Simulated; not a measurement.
Zinc-blende MgTe (metastable phase), treated with HSE06-D3(BJ) (PAW).

Settings: plane-wave cutoff 460 eV, 8×8×8 k mesh, Fermi–Dirac smearing 0.01 eV, scalar-relativistic PAW data made under PBE.

Properties against volume:

```
V (Å³/atom)  P (GPa)  direct gap at Γ (eV)
-----------  -------  --------------------
30.386          2.39                 3.796
31.186          1.12                 3.663
31.706          0.38                 3.580
32.785         -0.98                 3.413
33.531         -1.80                 3.304
```

A straight line through the gaps at Γ against ln V gives a volume deformation potential dE_g(Γ)/d ln V of -5.0 eV: the gap at Γ widens under compression. It isn't the lowest gap throughout: at the three smallest volumes the lowest gap on the mesh is indirect (3.40, 3.45 and 3.47 eV, from the smallest volume up) and narrows under compression.

Measured, for comparison: band gap 3.67 eV (2 K, zero-point motion not removed; as tabulated in arXiv:1206.3780).

Spin–orbit coupling is not included; with these elements it can move the gap by several tenths of an eV or more.
